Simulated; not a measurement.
**BNH3 (doublet): one geometry, many settings at distance B1–N2 = 1.374 Å**

Aim: run BNH3 (doublet) at one geometry under a spread of methods and options, and see what each costs and gives.

Program: an electronic-structure code, Gaussian basis. Level of theory: the settings change from run to run. These are calculated values, not measurements.

23 further runs of the same task are left out: 2 for a mislabelled method, 11 that didn't finish, 10 set aside as unsound or not needed.

### 1 The system

The geometry derives from a PBE0/def2-TZVP stationary point (not a proven minimum). One bond is set to the value named and the two fragments are kept rigid.

5 atoms, charge 0, spin multiplicity 2.

Atoms are counted from 1 here; the program's logs count them from 0.

Bond lengths: B1–N2 1.374 Å, B1–H3 1.195 Å, N2–H4 1.011 Å, N2–H5 1.007 Å. Angles: N2–B1–H3 125.1°, B1–N2–H4 123.7°, B1–N2–H5 123.2°, H4–N2–H5 113.1°.

Geometry (Å):

```xyz
5
charge 0, multiplicity 2
B     0.0000   -0.1798    0.7865
N     0.0000    0.0674   -0.5650
H     0.0000    0.6578    1.6392
H     0.0000    0.9957   -0.9652
H     0.0000   -0.6620   -1.2589
```

### 2 BCCD on ROHF/def2-SVP

Contents of in.yaml:

```yaml
crystal:
  periodic: [false, false, false]
  atoms:
    - {symbol: B, position_ang: [0.000000, -0.179775, 0.786527]}
    - {symbol: N, position_ang: [0.000000, 0.067403, -0.564987]}
    - {symbol: H, position_ang: [0.000000, 0.657847, 1.639246]}
    - {symbol: H, position_ang: [0.000000, 0.995722, -0.965199]}
    - {symbol: H, position_ang: [0.000000, -0.661987, -1.258945]}
basis:
  gaussian: {orbitals: def2-SVP, fitting: {mean_field: def2-universal-jkfit}}
magnetization: {spin_polarized: false, initial_magnetization: 1}
correlation: {method: bccd, electrons: outside_noble_gas}
accuracy: high
scf: {lower_state_search: off}
```

Started as:

```sh
dft run in.yaml --threads 1 --pin off --events-out ev --progress --plain --max-ram 2393MiB
```

The program printed, shortened:

```text
Functional definition: HF
  name "HF"
  cite "Fock, Z. Phys. 61, 126 (1930) doi:10.1007/BF01340294"
  parent pbe
[...]
206 factors; integrals over basis functions are off by at most 2.6e-1 eV
[...]
mean field -2198.47846511 eV, -80.7925934107 hartree, gradient 5.9e-9 eV, S^2 0.750000; 0 other end points of the search recorded, 0 dependent functions left out
2 core orbitals not correlated: weight in the atoms' cores, before any rotation towards them, 1.000 or more for the frozen orbitals, at most 0.000 for the correlated occupied ones
reference -2198.47846511 eV, -80.7925934107 hartree; 6, 5 occupied and 35, 36 virtual orbitals, 206 factors
second order -6.50483535 eV of doubles, -0.02043353 eV of singles
cycle   1  -6.93947807 eV  change   -4.1e-1 eV  update   6.1e-2
[...]
cycle  22  -7.16051838 eV  change  -9.3e-10 eV  update  8.8e-10
Total energy: -2205.63898349 eV, -81.0557376076 hartree
Checks for a lower state left out: stability, starts, cluster_reference, orbital_swaps, neighbouring_geometries, increment
```

Run time: 1.3 s. Hardware: 1 thread of Intel Xeon Platinum 8259CL at 2.50GHz, shared host.

From the report: correlation -7.1605 eV; largest double amplitude 0.06.

### 3 MP2 on ROHF/def2-mTZVP

in.yaml, as its differences from that of step 2:

```diff
@@ -9,6 +9,6 @@
 basis:
-  gaussian: {orbitals: def2-SVP, fitting: {mean_field: def2-universal-jkfit}}
+  gaussian: {orbitals: def2-mTZVP}
 magnetization: {spin_polarized: false, initial_magnetization: 1}
-correlation: {method: bccd, electrons: outside_noble_gas}
+correlation: {method: mp2, electrons: outside_noble_gas}
 accuracy: high
-scf: {lower_state_search: off}
+scf: {lower_state_search: full}
```

The command is unchanged.

The program printed, shortened:

```text
Functional definition: HF
  name "HF"
  cite "Fock, Z. Phys. 61, 126 (1930) doi:10.1007/BF01340294"
  parent pbe
[...]
931 factors; integrals over basis functions are off by at most 3.5e-9 eV
[...]
mean field -2200.71220093 eV, -80.8746816878 hartree, gradient 2.6e-8 eV, S^2 0.750000; 6 other end points of the search recorded, 0 dependent functions left out
2 core orbitals not correlated: weight in the atoms' cores, before any rotation towards them, 1.000 or more for the frozen orbitals, at most 0.000 for the correlated occupied ones
reference -2200.71220093 eV, -80.8746816878 hartree; 6, 5 occupied and 39, 40 virtual orbitals, 931 factors
second order -6.37560940 eV of doubles, -0.01888267 eV of singles
Total energy: -2207.10669299 eV, -81.1096749369 hartree
```

It took 1.3 s on 1 thread of Intel Xeon Platinum 8259CL at 2.50GHz, shared host.

### 4 CASCI(5,6)/6-31G

in.yaml, as its differences from that of step 3:

```diff
@@ -9,6 +9,5 @@
 basis:
-  gaussian: {orbitals: def2-mTZVP}
+  gaussian: {orbitals: 6-31G}
 magnetization: {spin_polarized: false, initial_magnetization: 1}
-correlation: {method: mp2, electrons: outside_noble_gas}
-accuracy: high
-scf: {lower_state_search: full}
+correlation: {active_space: {window: {electrons: 5, orbitals: 6}, fixed_orbitals: true}}
+scf: {lower_state_search: light}
```

Launched as before.

The program printed:

```text
Functional definition: HF
  name "HF"
  cite "Fock, Z. Phys. 61, 126 (1930) doi:10.1007/BF01340294"
  parent pbe
  exchange = exact_x
  correlation = 0
354 factors; integrals over basis functions are off by at most 2.6e-4 eV
mean field evaluation 1: about -2197.4981 eV, gradient 2.4e1 eV
mean field evaluation 2: about -2197.4976 eV, gradient 2.4e1 eV
mean field evaluation 4: about -2199.2416 eV, gradient 2.1e0 eV
mean field evaluation 8: about -2199.2627 eV, gradient 2.5e-4 eV
mean field -2199.26271765 eV, -80.8214141598 hartree, gradient 2.3e-6 eV, S^2 0.750000; 0 other end points of the search recorded, 0 dependent functions left out
reference -2199.26271765 eV, -80.8214141598 hartree; 8, 7 occupied and 16, 17 virtual orbitals, 354 factors
state -2199.43170347 eV, -80.8276242742 hartree
Total energy: -2199.43170347 eV, -80.8276242742 hartree
```

Wall time 0.18 s (1 thread of Intel Xeon Platinum 8259CL at 2.50GHz, shared host).

From the report: 152 determinants; active occupations 2.00, 1.99, 1.00, 0.01, 0.00, 0.00.

### 5 BCCD(T) on ROHF/cc-pVDZ

in.yaml, as its differences from that of step 4:

```diff
@@ -9,5 +9,5 @@
 basis:
-  gaussian: {orbitals: 6-31G}
+  gaussian: {orbitals: cc-pVDZ}
 magnetization: {spin_polarized: false, initial_magnetization: 1}
-correlation: {active_space: {window: {electrons: 5, orbitals: 6}, fixed_orbitals: true}}
-scf: {lower_state_search: light}
+correlation: {method: bccd_t, electrons: outside_noble_gas}
+scf: {lower_state_search: off}
```

The command is unchanged.

The program printed, shortened:

```text
Functional definition: HF
  name "HF"
  cite "Fock, Z. Phys. 61, 126 (1930) doi:10.1007/BF01340294"
  parent pbe
[...]
396 factors; integrals over basis functions are off by at most 1.3e-3 eV
[...]
mean field -2200.26665283 eV, -80.8583080972 hartree, gradient 1.7e-6 eV, S^2 0.750000; 0 other end points of the search recorded, 0 dependent functions left out
2 core orbitals not correlated: weight in the atoms' cores, before any rotation towards them, 1.000 or more for the frozen orbitals, at most 0.000 for the correlated occupied ones
reference -2200.26665283 eV, -80.8583080972 hartree; 6, 5 occupied and 35, 36 virtual orbitals, 396 factors
second order -6.50203122 eV of doubles, -0.02173590 eV of singles
cycle   1  -6.94753538 eV  change   -4.2e-1 eV  update   6.2e-2
[...]
cycle  10  -7.17279832 eV  change   -3.7e-6 eV  update   8.3e-6
perturbative correction -0.19647334 eV, -0.0072202622 hartree
Total energy: -2207.63592449 eV, -81.1291238357 hartree
Checks for a lower state left out: stability, starts, cluster_reference, orbital_swaps, neighbouring_geometries, increment
```

Wall time 1.5 s (1 thread of Intel Xeon Platinum 8259CL at 2.50GHz, shared host).

From the report: correlation -7.3693 eV; largest double amplitude 0.06.

### 6 NEVPT4(SD)(5,3)/6-31G

in.yaml, as its differences from that of step 5:

```diff
@@ -9,5 +9,4 @@
 basis:
-  gaussian: {orbitals: cc-pVDZ}
+  gaussian: {orbitals: 6-31G}
 magnetization: {spin_polarized: false, initial_magnetization: 1}
-correlation: {method: bccd_t, electrons: outside_noble_gas}
-scf: {lower_state_search: off}
+correlation: {method: fic_nevpt4_sd, electrons: outside_noble_gas, active_space: {window: {electrons: 5, orbitals: 3}}}
```

The command is unchanged.

The program printed:

```text
Functional definition: HF
  name "HF"
  cite "Fock, Z. Phys. 61, 126 (1930) doi:10.1007/BF01340294"
  parent pbe
  exchange = exact_x
  correlation = 0
354 factors; integrals over basis functions are off by at most 2.6e-4 eV
mean field evaluation 1: about -2197.4981 eV, gradient 2.4e1 eV
mean field evaluation 2: about -2197.4976 eV, gradient 2.4e1 eV
mean field evaluation 4: about -2199.2416 eV, gradient 2.1e0 eV
mean field evaluation 8: about -2199.2627 eV, gradient 2.5e-4 eV
mean field -2199.26271765 eV, -80.8214141598 hartree, gradient 2.3e-6 eV, S^2 0.750000; 0 other end points of the search recorded, 0 dependent functions left out
reference -2199.26271765 eV, -80.8214141598 hartree; 8, 7 occupied and 16, 17 virtual orbitals, 354 factors
state -2199.26271765 eV, -80.8214141598 hartree
state -2199.26271765 eV, -80.8214141598 hartree; corrected -2203.78131459 eV, -80.9874695346 hartree
WARN: 2 active orbitals are nearly empty or full. The corrections depend on them more than the energy does, and are more stable in an active space without them
Total energy: -2203.78131459 eV, -80.9874695346 hartree
```

Wall time 0.63 s (1 thread of Intel Xeon Platinum 8259CL at 2.50GHz, shared host).

From the report: 2 determinants; active occupations 2.00, 2.00, 1.00. The report marks this result as in doubt.

### 7 CCSD(T) on UHF/6-31G

in.yaml, as its differences from that of step 6:

```diff
@@ -9,4 +9,6 @@
 basis:
-  gaussian: {orbitals: 6-31G}
-magnetization: {spin_polarized: false, initial_magnetization: 1}
-correlation: {method: fic_nevpt4_sd, electrons: outside_noble_gas, active_space: {window: {electrons: 5, orbitals: 3}}}
+  gaussian: {orbitals: 6-31G, point_charges: [{charge: 0.50, position_ang: [3.965, -0.588, -0.209]}]}
+magnetization: {spin_polarized: true, initial_magnetization: 1}
+correlation: {method: ccsd_t, electrons: outside_noble_gas, diis_vectors: 2}
+accuracy: high
+output: {forces: true}
```

Same command.

The program printed, shortened:

```text
Functional definition: HF
  name "HF"
  cite "Fock, Z. Phys. 61, 126 (1930) doi:10.1007/BF01340294"
  parent pbe
[...]
603 factors; integrals over basis functions are off by at most 4.1e-9 eV
[...]
mean field -2199.33092604 eV, -80.8239207720 hartree, gradient 1.6e-8 eV, S^2 0.756821; 1 other end points of the search recorded, 0 dependent functions left out
determinant -2199.33092604 eV, -80.8239207720 hartree, with singles and doubles -2203.92285662 eV, -80.9926711081 hartree
determinant -2195.94274465 eV, -80.6994074024 hartree, with singles and doubles -2200.47122949 eV, -80.8658261508 hartree
2 core orbitals not correlated: weight in the atoms' cores, before any rotation towards them, 1.000 or more for the frozen orbitals, at most 0.000 for the correlated occupied ones
reference -2199.33092604 eV, -80.8239207720 hartree; 6, 5 occupied and 16, 17 virtual orbitals, 603 factors
second order -4.06730820 eV of doubles, -0.00000000 eV of singles
cycle   1  -4.59211503 eV  change   -1.8e-4 eV  update   6.9e-4
[...]
cycle  22  -4.59241635 eV  change   6.1e-10 eV  update   1.2e-9
perturbative correction -0.09674418 eV, -0.0035552832 hartree
[...]
Total energy: -2204.02008657 eV, -80.9962442431 hartree
Atom 0 at     0.000000    -0.179775     0.786527 Å, force    -0.020968    -0.535110     1.270768 eV/Å
Atom 1 at     0.000000     0.067403    -0.564987 Å, force     0.347232     0.246779    -0.983177 eV/Å
Atom 2 at     0.000000     0.657847     1.639246 Å, force     0.007652     0.212245     0.156786 eV/Å
Atom 3 at     0.000000     0.995722    -0.965199 Å, force    -0.161317     0.421695    -0.177273 eV/Å
Atom 4 at     0.000000    -0.661987    -1.258945 Å, force    -0.139329    -0.341417    -0.301892 eV/Å
Dipole moment:    -0.046842     0.146185    -0.473042 e Å
```

Run time: 2 s. Hardware: 1 thread of Intel Xeon Platinum 8259CL at 2.50GHz, shared host.

From the report: ⟨S²⟩ of the determinant 0.757 (pure doublet: 0.75); correlation -4.6892 eV; T1 0.017; largest double amplitude 0.06.

### 8 BCCD(T) on UHF/cc-pVDZ

in.yaml, as its differences from that of step 7:

```diff
@@ -9,6 +9,6 @@
 basis:
-  gaussian: {orbitals: 6-31G, point_charges: [{charge: 0.50, position_ang: [3.965, -0.588, -0.209]}]}
+  gaussian: {orbitals: cc-pVDZ}
 magnetization: {spin_polarized: true, initial_magnetization: 1}
-correlation: {method: ccsd_t, electrons: outside_noble_gas, diis_vectors: 2}
-accuracy: high
+hamiltonian: {pseudopotentials: {relativity: scalar}}
+correlation: {method: bccd_t, electrons: outside_noble_gas, diis_vectors: 12}
 output: {forces: true}
```

Launched as before.

The program printed, shortened:

```text
Functional definition: HF
  name "HF"
  cite "Fock, Z. Phys. 61, 126 (1930) doi:10.1007/BF01340294"
  parent pbe
[...]
396 factors; integrals over basis functions are off by at most 1.3e-3 eV
[...]
mean field -2201.22284429 eV, -80.8934474853 hartree, gradient 4.7e-6 eV, S^2 0.756642; 0 other end points of the search recorded, 0 dependent functions left out
2 core orbitals not correlated: weight in the atoms' cores, before any rotation towards them, 1.000 or more for the frozen orbitals, at most 0.000 for the correlated occupied ones
reference -2201.22284429 eV, -80.8934474853 hartree; 6, 5 occupied and 35, 36 virtual orbitals, 396 factors
second order -6.49411311 eV of doubles, -0.00000000 eV of singles
cycle   1  -6.91049992 eV  change   -4.2e-1 eV  update   6.1e-2
[...]
cycle  13  -7.13629326 eV  change    8.3e-7 eV  update   6.5e-7
perturbative correction -0.19660929 eV, -0.0072252580 hartree
[...]
Total energy: -2208.55574684 eV, -81.1629266835 hartree
Relativity: scalar
Atom 0 at     0.000000    -0.179775     0.786527 Å, force     0.000000    -0.444767     0.508133 eV/Å
Atom 1 at     0.000000     0.067403    -0.564987 Å, force    -0.000000     0.087190    -0.276556 eV/Å
Atom 2 at     0.000000     0.657847     1.639246 Å, force     0.000000     0.280263     0.235874 eV/Å
Atom 3 at     0.000000     0.995722    -0.965199 Å, force     0.000000     0.407980    -0.163949 eV/Å
Atom 4 at     0.000000    -0.661987    -1.258945 Å, force    -0.000000    -0.330666    -0.303502 eV/Å
Dipole moment:    -0.000000     0.163926    -0.495911 e Å
```

It took 4.7 s on 1 thread of Intel Xeon Platinum 8259CL at 2.50GHz, shared host.

From the report: ⟨S²⟩ of the determinant 0.757 (pure doublet: 0.75); correlation -7.3329 eV; largest double amplitude 0.06.

### 9 BCCD on UHF/cc-pVDZ

in.yaml, as its differences from that of step 8:

```diff
@@ -9,6 +9,5 @@
 basis:
-  gaussian: {orbitals: cc-pVDZ}
+  gaussian: {orbitals: cc-pVDZ, point_charges: [{charge: 0.50, position_ang: [2.653, -0.430, -0.826]}]}
 magnetization: {spin_polarized: true, initial_magnetization: 1}
-hamiltonian: {pseudopotentials: {relativity: scalar}}
-correlation: {method: bccd_t, electrons: outside_noble_gas, diis_vectors: 12}
+correlation: {method: bccd, electrons: outside_noble_gas, diis_vectors: 1}
 output: {forces: true}
```

Same command.

The program printed, shortened:

```text
Functional definition: HF
  name "HF"
  cite "Fock, Z. Phys. 61, 126 (1930) doi:10.1007/BF01340294"
  parent pbe
[...]
396 factors; integrals over basis functions are off by at most 1.3e-3 eV
[...]
mean field -2200.41139180 eV, -80.8636271564 hartree, gradient 2.9e-6 eV, S^2 0.755987; 1 other end points of the search recorded, 0 dependent functions left out
determinant -2200.41139180 eV, -80.8636271564 hartree, with singles and doubles -2207.53641215 eV, -81.1254668244 hartree
determinant -2197.04984547 eV, -80.7400926070 hartree, with singles and doubles -2204.21398066 eV, -81.0033697193 hartree
2 core orbitals not correlated: weight in the atoms' cores, before any rotation towards them, 1.000 or more for the frozen orbitals, at most 0.000 for the correlated occupied ones
reference -2200.41139180 eV, -80.8636271564 hartree; 6, 5 occupied and 35, 36 virtual orbitals, 396 factors
second order -6.47420762 eV of doubles, -0.00000000 eV of singles
cycle   1  -7.11404915 eV  change    1.1e-2 eV  update   6.2e-3
[...]
cycle  14  -7.11483480 eV  change   -1.6e-7 eV  update   1.7e-6
[...]
Total energy: -2207.52622660 eV, -81.1250925127 hartree
Atom 0 at     0.000000    -0.179775     0.786527 Å, force     0.035725    -0.405603     0.721756 eV/Å
Atom 1 at     0.000000     0.067403    -0.564987 Å, force     0.614898     0.097359    -0.542433 eV/Å
Atom 2 at     0.000000     0.657847     1.639246 Å, force    -0.011502     0.197712     0.173013 eV/Å
Atom 3 at     0.000000     0.995722    -0.965199 Å, force    -0.232342     0.430535    -0.161369 eV/Å
Atom 4 at     0.000000    -0.661987    -1.258945 Å, force    -0.279402    -0.333513    -0.320276 eV/Å
Dipole moment:    -0.105495     0.185059    -0.423430 e Å
```

Run time: 4.2 s. Hardware: 1 thread of Intel Xeon Platinum 8259CL at 2.50GHz, shared host.

From the report: ⟨S²⟩ of the determinant 0.756 (pure doublet: 0.75); correlation -7.1148 eV; largest double amplitude 0.06.

### 10 The runs in one table

Where basis and cores are those of an earlier UCCSDT(Q)/cc-pVDZ run (-2207.6677 eV), and the state is the same kind, the miss against it is given. † marks a result that the program doubts.

| level | correlated | functions | energy (eV) | from UCCSDT(Q) (meV) | time |
| --- | --- | --- | --- | --- | --- |
| BCCD on ROHF/def2-SVP | outside noble gas | 43 | -2205.6390 |  | 1.3 s |
| MP2 on ROHF/def2-mTZVP | outside noble gas | 47 | -2207.1067 |  | 1.3 s |
| CASCI(5,6)/6-31G |  | 24 | -2199.4317 |  | 0.18 s |
| BCCD(T) on ROHF/cc-pVDZ | outside noble gas | 43 | -2207.6359 | 31.8 | 1.5 s |
| NEVPT4(SD)(5,3)/6-31G † | outside noble gas | 24 | -2203.7813 |  | 0.63 s |
| CCSD(T) on UHF/6-31G (beside a point charge) | outside noble gas | 24 | -2204.0201 |  | 2 s |
| BCCD(T) on UHF/cc-pVDZ (relativity set) | outside noble gas | 43 | -2208.5557 |  | 4.7 s |
| BCCD on UHF/cc-pVDZ (beside a point charge) | outside noble gas | 43 | -2207.5262 |  | 4.2 s |

### 11 Summary of results

| quantity | value |
| --- | --- |
| runs | 8 |
| quickest | CASCI(5,6)/6-31G, 0.18 s |
| slowest | BCCD(T) on UHF/cc-pVDZ (relativity set), 4.7 s |

Total energies in different bases, with other cores or another treatment of relativity can't be set against each other. BCCD(T) on UHF/cc-pVDZ (relativity set) took 26 times as long as CASCI(5,6)/6-31G; the jobs differ in more than the method.
